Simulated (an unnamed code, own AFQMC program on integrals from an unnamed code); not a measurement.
# CH₂N (doublet): quantum Monte Carlo beside coupled cluster at distance N1–C2 = 4.244 Å, cc-pVDZ

How near does AFQMC come to the top of the ladder for CH₂N (doublet)?

Method: cc-pVDZ, frozen cores; program: unnamed code, Gaussian basis, and an in-house AFQMC program on its integrals; all values are calculated.

Plan: PBE (unrestricted); r2SCAN (unrestricted); PBE0 (unrestricted); B3LYP (unrestricted); wB97M-V (unrestricted); B2PLYP (unrestricted); CCSD(T) on UHF; CCSDT(Q) on UHF; Phaseless AFQMC, CISD trial on UHF; Phaseless AFQMC, single-determinant trial on UHF.

1 further run of the same task is left out (it didn't finish). Runs told in other sessions of the task aren't counted.

## 1. The geometry

The geometry derives from a PBE0/def2-TZVP stationary point (not a proven minimum). One bond is set to the value named and the two fragments are kept rigid.

4 atoms, charge 0, spin multiplicity 2.

Atoms are counted from 1 here; the program's logs count them from 0.

Bond lengths: N1–H3 1.020 Å, C2–H4 1.097 Å.

## 2. PBE (unrestricted)

The input, in.yaml:

```yaml
crystal:
  periodic: [false, false, false]
  atoms:
    - {symbol: N, position_ang: [0.000000, -0.591722, 1.885471]}
    - {symbol: C, position_ang: [0.000000, 0.679059, -2.163807]}
    - {symbol: H, position_ang: [0.000000, 0.115560, 2.620149]}
    - {symbol: H, position_ang: [0.000000, 0.015499, -3.037232]}
basis:
  gaussian: {orbitals: cc-pVDZ}
magnetization: {spin_polarized: true, initial_magnetization: 1}
hamiltonian: {xc: {name: PBE}}
output: {orbitals: {seedname: orbitals}}
```

On the command line:

```sh
> dft run in.yaml --threads 1 --pin off --events-out ev --progress --plain --max-ram 1382MiB
```

Standard output:

```text
Functional definition: PBE
  name "PBE"
  cite "Perdew, Burke & Ernzerhof, Phys. Rev. Lett. 77, 3865 (1996) doi:10.1103/PhysRevLett.77.3865"
  parent pbe
  parameter kappa = 0.804
  parameter beta = 0.06672455060314922
  exchange = pbe_x(kappa = kappa, mu = beta*pi^2/3)
  correlation = pbe_c(beta = beta)
494 factors; their error is unknown
mean field evaluation 1: about -2530.5150 eV, gradient 3.8e1 eV
mean field evaluation 2: about -2312.4838 eV, gradient 1.2e2 eV
mean field evaluation 4: about -2534.2685 eV, gradient 2.2e1 eV
mean field evaluation 8: about -2534.2683 eV, gradient 2.2e1 eV
mean field evaluation 16: about -2546.0481 eV, gradient 6.8e-4 eV
mean field evaluation 32: about -2546.0681 eV, gradient 1.7e-3 eV
mean field evaluation 64: about -2545.8180 eV, gradient 4.4e0 eV
mean field evaluation 96: about -2546.0686 eV, gradient 6.6e-2 eV
mean field -2546.06811188 eV, -93.5662773248 hartree, gradient 2.0e-6 eV, S^2 1.876564; 11 other end points of the search recorded, 0 dependent functions left out
reference -2546.06813679 eV, -93.5662782401 hartree; 8, 7 occupied and 30, 31 virtual orbitals, 494 factors
Total energy: -2546.06813679 eV, -93.5662782401 hartree
```

Wall time 1.9 s (1 thread of AMD EPYC 9R45 (Zen 5), shared host).

From the report: ⟨S²⟩ of the determinant 1.877 (pure doublet: 0.75). The determinant of PBE (⟨S²⟩ 1.88) is far from a pure spin state, so its energy mixes those of several spin states; that is harmless only where they are near-degenerate.

## 3. r2SCAN (unrestricted)

Changes to in.yaml since step 2:

```diff
@@ -10,3 +10,2 @@
 magnetization: {spin_polarized: true, initial_magnetization: 1}
-hamiltonian: {xc: {name: PBE}}
-output: {orbitals: {seedname: orbitals}}
+hamiltonian: {xc: {name: r2SCAN}}
```

Launched as before.

Standard output, shortened:

```text
Functional definition: r2SCAN
  name "r2SCAN"
  cite "Furness, Kaplan, Ning, Perdew & Sun, J. Phys. Chem. Lett. 11, 8208 (2020) doi:10.1021/acs.jpclett.0c02405"
  cite "Furness, Kaplan, Ning, Perdew & Sun, J. Phys. Chem. Lett. 11, 9248 (2020) doi:10.1021/acs.jpclett.0c03077"
  parent r2scan
[...]
494 factors; their error is unknown
[...]
mean field -2548.27578118 eV, -93.6474076749 hartree, gradient 5.6e-6 eV, S^2 2.078629; 9 other end points of the search recorded, 0 dependent functions left out
reference -2548.27578927 eV, -93.6474079723 hartree; 8, 7 occupied and 30, 31 virtual orbitals, 494 factors
Total energy: -2548.27578927 eV, -93.6474079723 hartree
```

Wall time 4.9 s (1 thread of AMD EPYC 9R45 (Zen 5), shared host).

From the report: ⟨S²⟩ of the determinant 2.079 (pure doublet: 0.75). The determinant of r2SCAN (⟨S²⟩ 2.08) is far from a pure spin state, so its energy mixes those of several spin states; that is harmless only where they are near-degenerate.

## 4. PBE0 (unrestricted)

Changes to in.yaml since step 3:

```diff
@@ -10,2 +10,3 @@
 magnetization: {spin_polarized: true, initial_magnetization: 1}
-hamiltonian: {xc: {name: r2SCAN}}
+hamiltonian: {xc: {name: PBE0}}
+output: {orbitals: {seedname: orbitals}}
```

The command is unchanged.

Standard output, shortened:

```text
Functional definition: PBE0
  name "PBE0"
  cite "Adamo & Barone, J. Chem. Phys. 110, 6158 (1999) doi:10.1063/1.478522"
  cite "Perdew, Burke & Ernzerhof, Phys. Rev. Lett. 77, 3865 (1996) doi:10.1103/PhysRevLett.77.3865"
  parent pbe
[...]
357 factors; integrals over basis functions are off by at most 1.2e-3 eV
[...]
mean field -2546.64443652 eV, -93.5874568647 hartree, gradient 1.8e-6 eV, S^2 1.910610; 9 other end points of the search recorded, 0 dependent functions left out
reference -2546.64445496 eV, -93.5874575422 hartree; 8, 7 occupied and 30, 31 virtual orbitals, 357 factors
Total energy: -2546.64445496 eV, -93.5874575422 hartree
```

Run time: 2.8 s. Hardware: 1 thread of AMD EPYC 9R45 (Zen 5), shared host.

From the report: ⟨S²⟩ of the determinant 1.911 (pure doublet: 0.75). The determinant of PBE0 (⟨S²⟩ 1.91) is far from a pure spin state, so its energy mixes those of several spin states; that is harmless only where they are near-degenerate.

## 5. B3LYP (unrestricted)

Changes to in.yaml since step 4:

```diff
@@ -10,3 +10,2 @@
 magnetization: {spin_polarized: true, initial_magnetization: 1}
-hamiltonian: {xc: {name: PBE0}}
-output: {orbitals: {seedname: orbitals}}
+hamiltonian: {xc: {name: B3LYP}}
```

The command is unchanged.

Standard output, shortened:

```text
Functional definition: B3LYP
  name "B3LYP"
  cite "Stephens, Devlin, Chabalowski & Frisch, J. Phys. Chem. 98, 11623 (1994) doi:10.1021/j100096a001"
  cite "Becke, Phys. Rev. A 38, 3098 (1988) doi:10.1103/PhysRevA.38.3098"
  cite "Lee, Yang & Parr, Phys. Rev. B 37, 785 (1988) doi:10.1103/PhysRevB.37.785"
  cite "Vosko, Wilk & Nusair, Can. J. Phys. 58, 1200 (1980) doi:10.1139/p80-159"
[...]
357 factors; integrals over basis functions are off by at most 1.2e-3 eV
[...]
mean field -2549.88585906 eV, -93.7065769457 hartree, gradient 1.1e-6 eV, S^2 1.767198; 11 other end points of the search recorded, 0 dependent functions left out
reference -2549.88604408 eV, -93.7065837449 hartree; 8, 7 occupied and 30, 31 virtual orbitals, 357 factors
Total energy: -2549.88604408 eV, -93.7065837449 hartree
```

Run time: 3.1 s. Hardware: 1 thread of AMD EPYC 9R45 (Zen 5), shared host.

From the report: ⟨S²⟩ of the determinant 1.767 (pure doublet: 0.75). The determinant of B3LYP (⟨S²⟩ 1.77) is far from a pure spin state, so its energy mixes those of several spin states; that is harmless only where they are near-degenerate.

## 6. wB97M-V (unrestricted)

Changes to in.yaml since step 5:

```diff
@@ -10,2 +10,3 @@
 magnetization: {spin_polarized: true, initial_magnetization: 1}
-hamiltonian: {xc: {name: B3LYP}}
+hamiltonian: {xc: {name: wB97M-V}}
+output: {orbitals: {seedname: orbitals}}
```

Launched as before.

Standard output, shortened:

```text
Functional definition: wB97M-V
  name "wB97M-V"
  cite "Mardirossian & Head-Gordon, J. Chem. Phys. 144, 214110 (2016) doi:10.1063/1.4952647"
  cite "Becke, J. Chem. Phys. 107, 8554 (1997) doi:10.1063/1.475007"
  cite "Vydrov & Van Voorhis, J. Chem. Phys. 133, 244103 (2010) doi:10.1063/1.3521275"
  # Of w^i u^j: cxij and so on, Table III.
[...]
  gx(w, u) = 1 - cx + cx01*u + cx10*w
  gss(w, u) = css00 + css04*u^4 + css10*w + css20*w^2 + css43*w^4*u^3
  gos(w, u) = cos00 + cos10*w + (cos20 + cos21*u)*w^2 + (cos60 + cos61*u)*w^6
[...]
      + integral(e_c_pw_mod_opposite_spin*gos(b97_w_opposite, b97_u_opposite)) + vv10(b, c)
357 factors; integrals over basis functions are off by at most 1.2e-3 eV
109 factors; integrals over basis functions are off by at most 2.6e-5 eV
[...]
mean field -2548.62431535 eV, -93.6602160694 hartree, gradient 6.0e-6 eV, S^2 1.756521; 9 other end points of the search recorded, 0 dependent functions left out
reference -2548.62434527 eV, -93.6602171691 hartree; 8, 7 occupied and 30, 31 virtual orbitals, 357 factors
Total energy: -2548.62434527 eV, -93.6602171691 hartree
```

Run time: 6.5 s. Hardware: 1 thread of AMD EPYC 9R45 (Zen 5), shared host.

From the report: ⟨S²⟩ of the determinant 1.757 (pure doublet: 0.75). The determinant of wB97M-V (⟨S²⟩ 1.76) is far from a pure spin state, so its energy mixes those of several spin states; that is harmless only where they are near-degenerate.

## 7. B2PLYP (unrestricted)

Changes to in.yaml since step 6:

```diff
@@ -10,3 +10,3 @@
 magnetization: {spin_polarized: true, initial_magnetization: 1}
-hamiltonian: {xc: {name: wB97M-V}}
-output: {orbitals: {seedname: orbitals}}
+hamiltonian: {xc: {name: B2PLYP}}
+correlation: {electrons: outside_noble_gas}
```

Launched as before.

Standard output, shortened:

```text
Functional definition: B2PLYP
  name "B2PLYP"
  cite "Grimme, J. Chem. Phys. 124, 034108 (2006) doi:10.1063/1.2148954"
  cite "Becke, Phys. Rev. A 38, 3098 (1988) doi:10.1103/PhysRevA.38.3098"
  cite "Lee, Yang & Parr, Phys. Rev. B 37, 785 (1988) doi:10.1103/PhysRevB.37.785"
[...]
357 factors; integrals over basis functions are off by at most 1.2e-3 eV
[...]
mean field -2545.66542755 eV, -93.5514789485 hartree, gradient 3.7e-9 eV, S^2 1.892894; 11 other end points of the search recorded, 0 dependent functions left out
2 core orbitals not correlated: weight in the atoms' cores, before any rotation towards them, 1.000 or more for the frozen orbitals, at most 0.000 for the correlated occupied ones
reference -2545.66554472 eV, -93.5514832546 hartree; 6, 5 occupied and 30, 31 virtual orbitals, 357 factors
second order -5.95859300 eV of doubles, -0.00000000 eV of singles
Total energy: -2547.27436483 eV, -93.6106063031 hartree
```

Wall time 3.9 s (1 thread of AMD EPYC 9R45 (Zen 5), shared host).

From the report: ⟨S²⟩ of the determinant 1.893 (pure doublet: 0.75). The determinant of B2PLYP (⟨S²⟩ 1.89) is far from a pure spin state, so its energy mixes those of several spin states; that is harmless only where they are near-degenerate.

## 8. CCSD(T) on UHF

Changes to in.yaml since step 7:

```diff
@@ -10,3 +10,2 @@
 magnetization: {spin_polarized: true, initial_magnetization: 1}
-hamiltonian: {xc: {name: B2PLYP}}
-correlation: {electrons: outside_noble_gas}
+correlation: {method: ccsd_t, electrons: outside_noble_gas, hamiltonian_folder: ham}
```

Same command.

Standard output, shortened:

```text
Functional definition: HF
  name "HF"
  cite "Fock, Z. Phys. 61, 126 (1930) doi:10.1007/BF01340294"
  parent pbe
[...]
357 factors; integrals over basis functions are off by at most 1.2e-3 eV
[...]
mean field -2537.39099222 eV, -93.2473990587 hartree, gradient 2.4e-6 eV, S^2 2.766877; 32 other end points of the search recorded, 0 dependent functions left out
determinant -2537.39099222 eV, -93.2473990587 hartree, with singles and doubles -2542.82893909 eV, -93.4472399203 hartree
determinant -2537.26207261 eV, -93.2426613506 hartree, with singles and doubles -2543.30231677 eV, -93.4646362290 hartree
determinant -2537.25710522 eV, -93.2424788024 hartree, with singles and doubles -2543.30232593 eV, -93.4646365657 hartree
determinant -2537.17113515 eV, -93.2393194603 hartree, with singles and doubles -2543.36212444 eV, -93.4668341202 hartree
[...]
determinant -2537.26207261 eV, -93.2426613506 hartree, with singles and doubles -2543.35223346 eV, -93.4664706337 hartree
determinant -2537.25710522 eV, -93.2424788024 hartree, with singles and doubles -2543.35231889 eV, -93.4664737732 hartree
determinant -2537.17113515 eV, -93.2393194603 hartree, with singles and doubles -2543.36233817 eV, -93.4668419750 hartree
determinant -2537.15556539 eV, -93.2387472822 hartree, with singles and doubles -2543.34881503 eV, -93.4663450086 hartree
[...]
2 core orbitals not correlated: weight in the atoms' cores, before any rotation towards them, 1.000 or more for the frozen orbitals, at most 0.000 for the correlated occupied ones
reference -2537.17113515 eV, -93.2393194603 hartree; 6, 5 occupied and 30, 31 virtual orbitals, 357 factors
second order -4.96618030 eV of doubles, -0.00000000 eV of singles
cycle   1  -6.19120227 eV  change    7.6e-7 eV  update   9.6e-6
perturbative correction -0.08926466 eV, -0.0032804156 hartree
Total energy: -2543.45160207 eV, -93.4701223626 hartree
```

Run time: 6.5 s. Hardware: 1 thread of AMD EPYC 9R45 (Zen 5), shared host.

From the report: ⟨S²⟩ of the determinant 1.770 (pure doublet: 0.75); correlation -6.2805 eV; T1 0.009; largest double amplitude 0.10. The determinant of CCSD(T) (⟨S²⟩ 1.77) is far from a pure spin state, so its energy mixes those of several spin states; high orders of coupled cluster remove much of that, low ones don't.

This run also writes the integrals to the folder ham.

## 9. CCSDT(Q) on UHF

Changes to in.yaml since step 8:

```diff
@@ -10,2 +10,2 @@
 magnetization: {spin_polarized: true, initial_magnetization: 1}
-correlation: {method: ccsd_t, electrons: outside_noble_gas, hamiltonian_folder: ham}
+correlation: {method: ccsdt_q, electrons: outside_noble_gas}
```

Same command.

Standard output, shortened:

```text
Functional definition: HF
  name "HF"
  cite "Fock, Z. Phys. 61, 126 (1930) doi:10.1007/BF01340294"
  parent pbe
[...]
635 factors; integrals over basis functions are off by at most 1.5e-7 eV
[...]
mean field -2537.39101404 eV, -93.2473998606 hartree, gradient 2.5e-6 eV, S^2 2.766877; 29 other end points of the search recorded, 0 dependent functions left out
determinant -2537.39101404 eV, -93.2473998606 hartree, with singles and doubles -2542.82894130 eV, -93.4472400013 hartree
determinant -2537.26208766 eV, -93.2426619037 hartree, with singles and doubles -2543.30233371 eV, -93.4646368516 hartree
determinant -2537.25713014 eV, -93.2424797180 hartree, with singles and doubles -2543.30234259 eV, -93.4646371780 hartree
determinant -2537.17115306 eV, -93.2393201184 hartree, with singles and doubles -2543.36214425 eV, -93.4668348483 hartree
[...]
determinant -2537.26208766 eV, -93.2426619037 hartree, with singles and doubles -2543.35225288 eV, -93.4664713472 hartree
determinant -2537.25713014 eV, -93.2424797180 hartree, with singles and doubles -2543.35233787 eV, -93.4664744705 hartree
determinant -2537.17115306 eV, -93.2393201184 hartree, with singles and doubles -2543.36235809 eV, -93.4668427067 hartree
determinant -2537.15558766 eV, -93.2387481006 hartree, with singles and doubles -2543.34883868 eV, -93.4663458777 hartree
[...]
2 core orbitals not correlated: weight in the atoms' cores, before any rotation towards them, 1.000 or more for the frozen orbitals, at most 0.000 for the correlated occupied ones
reference -2537.17115306 eV, -93.2393201184 hartree; 6, 5 occupied and 30, 31 virtual orbitals, 635 factors
second order -4.96619830 eV of doubles, -0.00000000 eV of singles
cycle   1  -5.82782375 eV  change   -8.6e-1 eV  update   6.4e-2
[...]
cycle  54  -6.30170001 eV  change   -3.8e-8 eV  update   1.0e-6
perturbative correction -0.00456303 eV, -0.0001676883 hartree
Total energy: -2543.47741610 eV, -93.4710710108 hartree
```

Wall time 22 s (1 thread of AMD EPYC 9R45 (Zen 5), shared host); peak memory 0.35 GiB.

From the report: ⟨S²⟩ of the determinant 1.770 (pure doublet: 0.75); correlation -6.3063 eV; T1 0.009; largest double amplitude 0.11. The determinant of CCSDT(Q) (⟨S²⟩ 1.77) is far from a pure spin state, so its energy mixes those of several spin states; high orders of coupled cluster remove much of that, low ones don't.

## 10. Phaseless AFQMC, CISD trial on UHF

It reads the integrals that the CCSD(T) run on this determinant wrote.

On the command line:

```sh
> afqmc ham --method phaseless --trial cisd --walkers 60 --populations 1 --least-time 40 --time-step 0.005 --steps-per-block 50 --equilibration-blocks 40 --max-blocks 300 --target-error 0.0008 --factor-cut 1e-05 --start spin_pure --seed 903 --release-times 0.24,0.51,0.99,1.62,2.4 --release-step 0.03 --release-every 4 --taylor-order 6
```

Standard output:

```text
orbitals 36  electrons 6 5  factors 238 of 357
reference energy -93.23931946 Eh
CCSD correlation -0.22752251 Eh in 17 cycles, weight of the determinant in the CISD state 0.9006
energy of the start -93.466295 Eh
 block  time / (1/Eh)  mean weight  energy / Eh
     1     0.250  1.0011  -93.463950
     2     0.500  1.0008  -93.464814
     3     0.750  0.9993  -93.465983
     4     1.000  1.0025  -93.469512
     5     1.250  0.9989  -93.470196
     6     1.500  1.0004  -93.470631
     7     1.750  0.9991  -93.476562
     8     2.000  1.0010  -93.478885
     9     2.250  0.9981  -93.474165
    10     2.500  1.0010  -93.468070
    11     2.750  1.0007  -93.467047
    16     4.000  0.9980  -93.470978
    21     5.250  1.0002  -93.471054
    26     6.500  0.9986  -93.473062
    31     7.750  0.9992  -93.473781
    36     9.000  1.0030  -93.472340
    41    10.250  1.0004  -93.475395
    46    11.500  1.0010  -93.473130
    51    12.750  1.0002  -93.471094
    56    14.000  0.9989  -93.469082
    61    15.250  1.0000  -93.470380
    66    16.500  0.9982  -93.475919
    71    17.750  0.9967  -93.470471
    76    19.000  0.9991  -93.474822
    81    20.250  1.0014  -93.466927
    86    21.500  1.0014  -93.470115
    91    22.750  0.9970  -93.471914
    96    24.000  0.9985  -93.470513
   101    25.250  1.0019  -93.474036
   106    26.500  0.9992  -93.469118
   111    27.750  0.9986  -93.470236
   116    29.000  0.9974  -93.489985
   121    30.250  0.9994  -93.471414
   126    31.500  1.0011  -93.467338
   131    32.750  0.9973  -93.474851
   136    34.000  1.0003  -93.466648
   141    35.250  0.9998  -93.474262
   146    36.500  1.0030  -93.472176
   151    37.750  1.0026  -93.469558
   156    39.000  0.9993  -93.467187
   161    40.250  1.0021  -93.468302
   166    41.500  1.0032  -93.468460
   171    42.750  0.9973  -93.467837
   176    44.000  0.9998  -93.472389
   181    45.250  1.0007  -93.469008
   186    46.500  1.0015  -93.473415
   191    47.750  0.9987  -93.473146
   196    49.000  0.9981  -93.469342
blocks merged  error / Eh  count
     1  0.000244  160
     2  0.000295  80
     4  0.000321  40
     8  0.000381  20
    16  0.000365  10
released: time / (1/Eh)  energy / Eh  error  mean overlap
  0.24  -93.471689  0.000443  0.9882
  0.51  -93.470329  0.000521  1.0150
  0.99  -93.470568  0.000547  1.0022
  1.62  -93.470259  0.001171  1.0040
  2.40  -93.470170  0.000767  0.9556
energy -93.471090 +/- 0.000381 Eh
```

Energy -2543.4779 ± 0.0104 eV. Caveats: constraint bias not in the error.

## 11. Phaseless AFQMC, single-determinant trial on UHF

It reads the integrals that the CCSD(T) run on this determinant wrote.

On the command line:

```sh
> afqmc ham --method phaseless --trial hf --walkers 120 --populations 1 --least-time 40 --time-step 0.005 --steps-per-block 20 --equilibration-blocks 160 --max-blocks 600 --target-error 0.0024000000000000002 --factor-cut 1e-05 --start spin_pure --seed 3397 --taylor-order 6
```

Standard output:

```text
orbitals 36  electrons 6 5  factors 238 of 357
reference energy -93.23931946 Eh
CCSD correlation -0.22752251 Eh in 17 cycles, weight of the determinant in the CISD state 0.9006
energy of the start -93.239792 Eh
 block  time / (1/Eh)  mean weight  energy / Eh
     1     0.100  1.0007  -93.291523
     2     0.200  1.0000  -93.338019
     3     0.300  1.0017  -93.373001
     4     0.400  0.9999  -93.390772
     5     0.500  1.0005  -93.397835
     6     0.600  1.0012  -93.425902
     7     0.700  0.9998  -93.435293
     8     0.800  1.0011  -93.441775
     9     0.900  1.0027  -93.450766
    10     1.000  0.9988  -93.457561
    15     1.500  0.9993  -93.442751
    29     2.900  0.9990  -93.460135
    43     4.300  1.0010  -93.474321
    57     5.700  1.0026  -93.488170
    71     7.100  0.9992  -93.463164
    85     8.500  1.0010  -93.446880
    99     9.900  0.9983  -93.462195
   113    11.300  0.9993  -93.504027
   127    12.700  0.9992  -93.451726
   141    14.100  0.9985  -93.462677
   155    15.500  0.9991  -93.462639
   169    16.900  1.0000  -93.471119
   183    18.300  0.9992  -93.464563
   197    19.700  1.0006  -93.464323
   211    21.100  1.0000  -93.450619
   225    22.500  0.9990  -93.473200
   239    23.900  1.0001  -93.473220
   253    25.300  0.9986  -93.481892
   267    26.700  1.0000  -93.491701
   281    28.100  0.9981  -93.475417
   295    29.500  0.9996  -93.497757
   309    30.900  1.0010  -93.467591
   323    32.300  1.0012  -93.470311
   337    33.700  1.0012  -93.473431
   351    35.100  1.0001  -93.476496
   365    36.500  1.0022  -93.465801
   379    37.900  1.0017  -93.475068
   393    39.300  1.0004  -93.437026
   407    40.700  1.0005  -93.446302
   421    42.100  0.9983  -93.471643
   435    43.500  1.0003  -93.475485
   449    44.900  1.0007  -93.465438
   463    46.300  1.0015  -93.461815
   477    47.700  1.0015  -93.467871
   491    49.100  1.0006  -93.453122
   505    50.500  1.0008  -93.446050
   519    51.900  0.9921  -93.442722
   533    53.300  0.9991  -93.473916
   547    54.700  0.9984  -93.460991
blocks merged  error / Eh  count
     1  0.000957  400
     2  0.001266  200
     4  0.001657  100
     8  0.002062  50
    16  0.002369  25
    32  0.002723  12
energy -93.470031 +/- 0.002369 Eh
```

Energy -2543.4491 ± 0.0645 eV. The run doesn't count as converged. Caveats: constraint bias not in the error; halves of the run differ.

## 12. AFQMC on the ladder

On the UHF determinant, counted from CCSDT(Q) (a yardstick, not exact):

```csv
level,energy (eV),from CCSDT(Q) (meV),statistical error (meV)
HF,-2537.1711,+6306.3,
MP2,-2542.1373,+1340.1,
CCSD,-2543.3623,+115.1,
CCSD(T),-2543.4516,+25.8,
CCSDT(Q),-2543.4774,0.0,
"Phaseless AFQMC, CISD trial, step 0.005, 60 walkers",-2543.4779,-0.5,10.4
```

The functionals' totals stand on their own zeros and serve differences with other points: PBE -2546.068 eV; r2SCAN -2548.276 eV; PBE0 -2546.644 eV; B3LYP -2549.886 eV; wB97M-V -2548.624 eV; B2PLYP -2547.274 eV.

## 13. Results

| quantity | value |
| --- | --- |
| CCSD(T) on UHF from CCSDT(Q) | +25.8 meV |
| Phaseless AFQMC, CISD trial on UHF from CCSDT(Q) | -0.5 ± 10.4 meV |

On UHF the phaseless walk with the CISD trial lies -0.5 meV from CCSDT(Q), within three error bars. Error bars are statistical and leave out the constraint, the time step and what remains of the start.
